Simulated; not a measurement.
# LiS+ (triplet): wave-function methods side by side at distance S1–Li2 = 3.340 Å, cc-pVDZ, part 2 of 2

Gaussian basis; cc-pVDZ, core rule «outside noble gas», up to 6 orbitals frozen.

### Step 9. CASSCF and MRCISD+Q, 4 electrons in 4 orbitals

Input file in.yaml:

```yaml
crystal:
  periodic: [false, false, false]
  atoms:
    - {symbol: S, position_ang: [0.000000, 0.000000, 0.000000]}
    - {symbol: Li, position_ang: [0.000000, 0.000000, 3.340000]}
basis:
  gaussian: {orbitals: cc-pVDZ}
total_charge: 1
magnetization: {spin_polarized: false, initial_magnetization: 2}
correlation: {method: fic_mrcisd_q, electrons: outside_noble_gas, active_space: {window: {electrons: 4, orbitals: 4}}}
```

Started as:

```
> dft run in.yaml --threads 1 --pin off --events-out ev --progress --plain --max-ram 2393MiB
```

The log of the run:

```text
Functional definition: HF
  name "HF"
  cite "Fock, Z. Phys. 61, 126 (1930) doi:10.1007/BF01340294"
  parent pbe
  exchange = exact_x
  correlation = 0
322 factors; integrals over basis functions are off by at most 6.1e-4 eV
mean field evaluation 1: about -11013.2745 eV, gradient 1.0e1 eV
mean field evaluation 2: about -11013.2937 eV, gradient 1.0e1 eV
mean field evaluation 4: about -11013.7134 eV, gradient 5.9e-1 eV
mean field evaluation 8: about -11013.7183 eV, gradient 1.4e-1 eV
mean field evaluation 16: about -11013.2087 eV, gradient 3.6e0 eV
mean field evaluation 32: about -11013.7143 eV, gradient 2.0e-1 eV
mean field evaluation 64: about -11013.2834 eV, gradient 2.2e-1 eV
mean field -11013.71859225 eV, -404.7466928987 hartree, gradient 1.6e-6 eV, S^2 2.000000; 9 other end points of the search recorded, 0 dependent functions left out
reference -11013.71859225 eV, -404.7466928987 hartree; 10, 8 occupied and 22, 24 virtual orbitals, 322 factors
state -11014.04747624 eV, -404.7587791621 hartree
contracted CI cycle   1: correlation 0.00000000 eV, 0.0000000000 hartree, residual 1.18e1 eV
contracted CI cycle   2: correlation -2.51639773 eV, -0.0924759108 hartree, residual 1.63e0 eV
contracted CI cycle   3: correlation -2.56668857 eV, -0.0943240651 hartree, residual 2.71e-1 eV
contracted CI cycle   4: correlation -2.56849236 eV, -0.0943903531 hartree, residual 7.01e-2 eV
contracted CI cycle   5: correlation -2.56864937 eV, -0.0943961233 hartree, residual 3.00e-2 eV
contracted CI cycle   6: correlation -2.56867545 eV, -0.0943970816 hartree, residual 9.97e-3 eV
contracted CI cycle   7: correlation -2.56867768 eV, -0.0943971637 hartree, residual 3.03e-3 eV
contracted CI cycle   8: correlation -2.56867789 eV, -0.0943971712 hartree, residual 7.57e-4 eV
state -11014.04747624 eV, -404.7587791621 hartree; corrected -11016.74926862 eV, -404.8580682009 hartree
state -11013.91500760 eV, -404.7539110296 hartree
contracted CI cycle   1: correlation 0.00000000 eV, 0.0000000000 hartree, residual 1.20e1 eV
contracted CI cycle   2: correlation -2.55964415 eV, -0.0940651875 hartree, residual 2.26e0 eV
contracted CI cycle   3: correlation -2.66998209 eV, -0.0981200321 hartree, residual 5.91e-1 eV
contracted CI cycle   4: correlation -2.67785736 eV, -0.0984094429 hartree, residual 1.84e-1 eV
contracted CI cycle   5: correlation -2.67875789 eV, -0.0984425368 hartree, residual 7.31e-2 eV
contracted CI cycle   6: correlation -2.67890738 eV, -0.0984480303 hartree, residual 2.91e-2 eV
contracted CI cycle   7: correlation -2.67892866 eV, -0.0984488123 hartree, residual 1.08e-2 eV
contracted CI cycle   8: correlation -2.67893145 eV, -0.0984489151 hartree, residual 3.47e-3 eV
contracted CI cycle   9: correlation -2.67893173 eV, -0.0984489252 hartree, residual 1.18e-3 eV
state -11013.91500760 eV, -404.7539110296 hartree; corrected -11016.73530087 eV, -404.8575548957 hartree
state -11014.04747624 eV, -404.7587791621 hartree; corrected -11016.74926862 eV, -404.8580682009 hartree
2 active orbitals were swapped for others, from the solution at -11013.91499698 eV, -404.7539106394 hartree to that at -11014.04746095 eV, -404.7587786006 hartree; typed "places" are swapped only where nearly empty or full, and so, without "given_window_search", are "orbital_numbers", "shells" and a window whose orbitals a file names under [Active]
Total energy: -11016.74926862 eV, -404.8580682009 hartree
```

Run time: 1.8 s. Hardware: 1 thread of Arm Neoverse V1, shared host.

From the report: 20 determinants; active occupations 1.99, 1.00, 1.00, 0.01.

### Step 10. CASSCF and NEVPT2, 4 electrons in 4 orbitals

Changes to in.yaml since step 9:

```diff
@@ -9,2 +9,2 @@
 magnetization: {spin_polarized: false, initial_magnetization: 2}
-correlation: {method: fic_mrcisd_q, electrons: outside_noble_gas, active_space: {window: {electrons: 4, orbitals: 4}}}
+correlation: {method: sc_nevpt2, electrons: outside_noble_gas, active_space: {window: {electrons: 4, orbitals: 4}}}
```

The command is unchanged.

The log of the run:

```text
Functional definition: HF
  name "HF"
  cite "Fock, Z. Phys. 61, 126 (1930) doi:10.1007/BF01340294"
  parent pbe
  exchange = exact_x
  correlation = 0
322 factors; integrals over basis functions are off by at most 6.1e-4 eV
mean field evaluation 1: about -11013.2745 eV, gradient 1.0e1 eV
mean field evaluation 2: about -11013.2937 eV, gradient 1.0e1 eV
mean field evaluation 4: about -11013.7134 eV, gradient 5.9e-1 eV
mean field evaluation 8: about -11013.7183 eV, gradient 1.4e-1 eV
mean field evaluation 16: about -11013.2087 eV, gradient 3.6e0 eV
mean field evaluation 32: about -11013.7143 eV, gradient 2.0e-1 eV
mean field evaluation 64: about -11013.2834 eV, gradient 2.2e-1 eV
mean field -11013.71859225 eV, -404.7466928987 hartree, gradient 1.6e-6 eV, S^2 2.000000; 9 other end points of the search recorded, 0 dependent functions left out
reference -11013.71859225 eV, -404.7466928987 hartree; 10, 8 occupied and 22, 24 virtual orbitals, 322 factors
state -11014.04747624 eV, -404.7587791621 hartree
state -11014.04747624 eV, -404.7587791621 hartree; corrected -11016.24579962 eV, -404.8395660566 hartree
state -11013.91500760 eV, -404.7539110296 hartree
state -11013.91500760 eV, -404.7539110296 hartree; corrected -11016.22715323 eV, -404.8388808141 hartree
state -11014.04747624 eV, -404.7587791621 hartree; corrected -11016.24579962 eV, -404.8395660566 hartree
2 active orbitals were swapped for others, from the solution at -11013.91499698 eV, -404.7539106394 hartree to that at -11014.04746095 eV, -404.7587786006 hartree; typed "places" are swapped only where nearly empty or full, and so, without "given_window_search", are "orbital_numbers", "shells" and a window whose orbitals a file names under [Active]
Total energy: -11016.24579962 eV, -404.8395660566 hartree
```

Wall time 1.4 s (1 thread of Arm Neoverse V1, shared host).

From the report: 20 determinants; active occupations 1.99, 1.00, 1.00, 0.01.

### Step 11. Full CI

Changes to in.yaml since step 10:

```diff
@@ -9,2 +9,2 @@
 magnetization: {spin_polarized: false, initial_magnetization: 2}
-correlation: {method: sc_nevpt2, electrons: outside_noble_gas, active_space: {window: {electrons: 4, orbitals: 4}}}
+correlation: {method: fci, electrons: outside_noble_gas}
```

The command is unchanged.

The log of the run:

```text
Functional definition: HF
  name "HF"
  cite "Fock, Z. Phys. 61, 126 (1930) doi:10.1007/BF01340294"
  parent pbe
  exchange = exact_x
  correlation = 0
571 factors; integrals over basis functions are off by at most 2.0e-7 eV
mean field evaluation 1: about -11013.2745 eV, gradient 1.0e1 eV
mean field evaluation 2: about -11013.2938 eV, gradient 1.0e1 eV
mean field evaluation 4: about -11013.7134 eV, gradient 5.9e-1 eV
mean field evaluation 8: about -11013.7183 eV, gradient 1.4e-1 eV
mean field evaluation 16: about -11013.2087 eV, gradient 3.6e0 eV
mean field evaluation 32: about -11013.7143 eV, gradient 2.0e-1 eV
mean field evaluation 64: about -11013.2834 eV, gradient 2.2e-1 eV
mean field -11013.71859739 eV, -404.7466930876 hartree, gradient 1.6e-6 eV, S^2 2.000000; 9 other end points of the search recorded, 0 dependent functions left out
mean field evaluation 96: about -11013.7236 eV, gradient 6.9e-1 eV
mean field evaluation 128: about -11013.3897 eV, gradient 1.6e-4 eV
determinant -11013.71859739 eV, -404.7466930876 hartree, with singles and doubles -11016.67353144 eV, -404.8552849108 hartree
determinant -11013.28377148 eV, -404.7307135301 hartree, with singles and doubles -11016.21584924 eV, -404.8384654003 hartree
determinant -11013.71859739 eV, -404.7466930876 hartree, with singles and doubles -11016.67554390 eV, -404.8553588676 hartree
determinant -11013.28377148 eV, -404.7307135301 hartree, with singles and doubles -11016.21730997 eV, -404.8385190813 hartree
6 core orbitals not correlated: weight in the atoms' cores, before any rotation towards them, 1.000 or more for the frozen orbitals, at most 0.000 for the correlated occupied ones
reference -11013.71859739 eV, -404.7466930876 hartree; 4, 2 occupied and 22, 24 virtual orbitals, 571 factors
state -11016.73135718 eV, -404.8574099676 hartree
Total energy: -11016.73135718 eV, -404.8574099676 hartree
```

Run time: 13 s. Hardware: 1 thread of Arm Neoverse V1, shared host; peak memory 0.25 GiB.

From the report: 1,689,344 determinants, symmetry A2.

### Step 12. How many determinants matter

Natural occupations of the FCI state about the gap (report; correlated orbitals 1 to 10): 1.961, 1.952, 0.993, 0.993, 0.021, 0.013, 0.013, 0.013, 0.011, 0.011. The count of effectively unpaired electrons, Σ n²(2 − n)², is 2.02; a single determinant of this spin has 2.

### Step 13. Misses and costs

The yardstick is full CI for this spin, exact in this basis with these frozen cores. Rows without a time are mean-field rows or come out of runs for another level: lower rungs of the coupled-cluster runs, CASSCF and MRCISD of the multireference runs, or the Hartree-Fock search. The times of RCCSD(T), UCCSD(T) include forces.

Differences are taken before rounding.

```tsv
method	energy from the lowest ROHF (meV)	from FCI (meV)	time
ROHF	0.0	+3012.8	
UHF	-125.1	+2887.7	
RMP2	-2456.3	+556.5	
UMP2	-2440.5	+572.3	
CISD	-2887.9	+124.9	0.81 s
RCCSD	-2957.3	+55.5	
UCCSD	-2960.8	+52.0	
RCCSD(T)	-2999.1	+13.6	1.4 s
UCCSD(T)	-3000.0	+12.7	1.4 s
BCCD(T)	-2999.6	+13.2	1.2 s
RCCSDT	-3009.3	+3.5	
UCCSDT	-3009.7	+3.1	
RCCSDT(Q)	-3012.4	+0.3	3.9 s
UCCSDT(Q)	-3012.7	+0.1	3.5 s
CASSCF pair	-328.9	+2683.9	
NEVPT2 pair	-2527.2	+485.6	1.4 s
MRCISD pair	-2897.6	+115.2	
MRCISD+Q pair	-3030.7	-17.9	1.8 s
FCI	-3012.8	0	13 s
```

Among the levels timed on like hardware and quicker than the yardstick, those that no quicker one beats, quickest first: CISD (0.81 s, +124.9 meV); BCCD(T) (1.2 s, +13.2 meV); UCCSD(T) (1.4 s, +12.7 meV); UCCSDT(Q) (3.5 s, +0.1 meV).

### Step 14. What came out

This closing draws on all 2 parts.

```
                         quantity                                                                             value
          FCI from the ROHF energy                                                                        -3.0128 eV
                    RMP2 from FCI                                                                        +556.5 meV
                    UMP2 from FCI                                                                        +572.3 meV
                   RCCSD from FCI                                                                         +55.5 meV
                RCCSD(T) from FCI                                                                         +13.6 meV
                UCCSD(T) from FCI                                                                         +12.7 meV
               RCCSDT(Q) from FCI                                                                          +0.3 meV
               UCCSDT(Q) from FCI                                                                          +0.1 meV
             NEVPT2 pair from FCI                                                                        +485.6 meV
           MRCISD+Q pair from FCI                                                                         -17.9 meV
levels within 1 kcal/mol (43 meV)  RCCSD(T), UCCSD(T), BCCD(T), RCCSDT, UCCSDT, RCCSDT(Q), UCCSDT(Q), MRCISD+Q pair
                    T1 diagnostic                                                                             0.018
   effectively unpaired electrons                                                                              2.02
```

RCCSD(T) lands +13.6 meV from the yardstick (0.5 % of the correlation energy). MRCISD+Q pair falls below full CI: the +Q correction isn't variational, and the cores differ from full CI's. One determinant dominates. Of the multireference levels listed MRCISD+Q pair comes nearest in total energy (-17.9 meV), which doesn't show that its space is the better one. These misses are within one basis, not against nature; the frozen cores of restricted and unrestricted runs differ, which can shift their rows.

Levels on UHF freeze UHF's core orbitals, full CI those of ROHF, so the U rows can settle a little off it for that reason alone.

With open shells the CI space here admits some higher excitations, so it is larger than plain CISD.

UCCSDT(Q) reaches 0.1 meV from the reference in 3.5 s, where FCI took 13 s; the quickest level in the cost chart, CISD, takes 0.81 s and misses by 124.9 meV.
